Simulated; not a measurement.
# CASCI(6,5)/LANL08 (density fitting with cc-pVTZ-jkfit, core potential) run of AlCl (aluminium monochloride)

Aim: a geometry optimisation of AlCl (aluminium monochloride). 

The calculation is run with an electronic-structure code.

6 further runs of the same task are left out: 1 that didn't finish, 5 set aside as unsound or not needed.

**Measured values to compare with.**

From Huber and Herzberg, Constants of Diatomic Molecules, for the gas: bond length 2.13011 Å.

How close the calculation comes is told below.

## 1. Starting point

AlCl has 2 atoms, charge 0, and is taken as a singlet. As SMILES, `[Al][Cl]`. The bond length is the measured one. The run starts from this shape.

Bond lengths: Al1–Cl2 2.130 Å.

## 2. A geometry optimisation at CASCI(6,5)/LANL08 (density fitting with cc-pVTZ-jkfit, core potential)

in.yaml

```yaml
crystal:
  periodic: [false, false, false]
  atoms:
    - {symbol: Al, position_ang: [0.000000, 0.000000, 0.000000]}
    - {symbol: Cl, position_ang: [0.000000, 0.000000, 2.130113]}
basis:
  gaussian:
    orbitals: LANL08.json
    fitting: {mean_field: cc-pVTZ-jkfit}
hamiltonian:
  pseudopotentials: {relativity: none}
correlation:
  active_space: {window: {electrons: 6, orbitals: 5}, fixed_orbitals: true}
  electrons: outside_noble_gas
relax:
  f_tol: 0.02
```

The basis set LANL08 is read from a file made from the Basis Set Exchange's data (not shown).

On the command line:

```sh
dft run in.yaml --threads 1 --pin off --max-ram 2610MiB --events-out events.jsonl --progress --plain --runs-dir runs
```

Output:

```text
Warning: RAYON_NUM_THREADS=1 ignored (pool sized by the plan → 1); use --threads N
The last accepted step is kept in runs//last_step.txt (removed where the run ends without a failure and the disk answers)
Functional definition: HF
  name "HF"
  exchange = exact_x
  correlation = 0
242 factors; integrals over basis functions are off by at most 1.5e-3 eV
mean field evaluation 1: about -453.1657 eV, gradient 1.2e1 eV
mean field evaluation 2: about -453.6720 eV, gradient 4.5e0 eV
mean field evaluation 4: about -453.7319 eV, gradient 9.0e-2 eV
mean field -453.73196321 eV, -16.6743420973 hartree, gradient 2.5e-6 eV, S^2 0.000000; 0 other end points of the search recorded, 0 dependent functions left out
reference -453.73196321 eV, -16.6743420973 hartree; 5, 5 occupied and 19, 19 virtual orbitals, 242 factors
state -454.02463351 eV, -16.6850975324 hartree
the calculation of the forces begins
mean field evaluation 8: about -453.7320 eV, gradient 2.5e-6 eV
relax step   1: F+E_penalty+E_count = -454.02463351 eV  Δ(F+E_penalty+E_count) = +0.000e0 eV  max|allowed force component| = 1.685e0 eV/Å  Δτ_max = 0.0000 Å  (24 SCF iters, accepted)
these checks for a lower state are left out or cut short: starts, cluster_reference, orbital_swaps, neighbouring_geometries, increment
242 factors; integrals over basis functions are off by at most 1.6e-3 eV
mean field -453.84097912 eV, -16.6783483580 hartree, gradient 1.0e-6 eV, S^2 0.000000; 0 other end points of the search recorded, 0 dependent functions left out
reference -453.84097912 eV, -16.6783483580 hartree; 5, 5 occupied and 19, 19 virtual orbitals, 242 factors
state -454.11007272 eV, -16.6882373655 hartree
the calculation of the forces begins
relax step   2: F+E_penalty+E_count = -454.11007272 eV  Δ(F+E_penalty+E_count) = -8.544e-2 eV  max|allowed force component| = 3.653e-1 eV/Å  Δτ_max = 0.0431 Å  (23 SCF iters, accepted)
these checks for a lower state are left out or cut short: starts, cluster_reference, orbital_swaps, neighbouring_geometries, increment
242 factors; integrals over basis functions are off by at most 1.7e-3 eV
mean field evaluation 16: about -453.8558 eV, gradient 5.0e-3 eV
mean field -453.85575874 eV, -16.6788914993 hartree, gradient 2.7e-6 eV, S^2 0.000000; 0 other end points of the search recorded, 0 dependent functions left out
reference -453.85575874 eV, -16.6788914993 hartree; 5, 5 occupied and 19, 19 virtual orbitals, 242 factors
state -454.11532640 eV, -16.6884304349 hartree
the calculation of the forces begins
relax step   3: F+E_penalty+E_count = -454.11532640 eV  Δ(F+E_penalty+E_count) = -5.254e-3 eV  max|allowed force component| = 1.668e-2 eV/Å  Δτ_max = 0.0154 Å  (20 SCF iters, accepted)
242 factors; integrals over basis functions are off by at most 1.7e-3 eV
mean field -453.85575874 eV, -16.6788914993 hartree, gradient 2.7e-6 eV, S^2 0.000000; 1 other end points of the search recorded, 0 dependent functions left out
reference -453.85575874 eV, -16.6788914993 hartree; 5, 5 occupied and 19, 19 virtual orbitals, 242 factors
state -454.11532640 eV, -16.6884304349 hartree
the calculation of the forces begins
Total energy: -454.11532640 eV, -16.6884304349 hartree
Atom 0 at     0.000000    -0.000000    -0.058451 Å, force     0.000000     0.000000     0.016676 eV/Å
Atom 1 at    -0.000000     0.000000     2.188564 Å, force    -0.000000    -0.000000    -0.016676 eV/Å
Dipole moment:    -0.000000     0.000000    -0.764975 e Å
```

Wall time 0.22 s (1 thread of AMD EPYC 7R13 (Zen 3), shared host).

Steps, from the record of the run:

```
step  energy from the first frame kept (eV)  largest force (eV/Å)
   1                                 0.0000                1.6850
   2                                -0.0854                0.3653
   3                                -0.0907                0.0167
```

After the run. Bond lengths: Al1–Cl2 2.247 Å.

## 3. Summary of results

Level: CASCI(6,5)/LANL08 (density fitting with cc-pVTZ-jkfit, core potential).

```
                          quantity         value
           total energy at the end  -16.68843 Eh
dipole moment (correlated density)        3.67 D
                       bond length       2.247 Å
```

**Reading.** At the final geometry: Bond lengths: Al1–Cl2 2.247 Å. The optimisation took 2 steps and changed the energy by -0.091 eV. Experiment gives 2.130 Å for the bond length (Huber and Herzberg, Constants of Diatomic Molecules), so the computed value is 0.117 Å (5 %) too high.
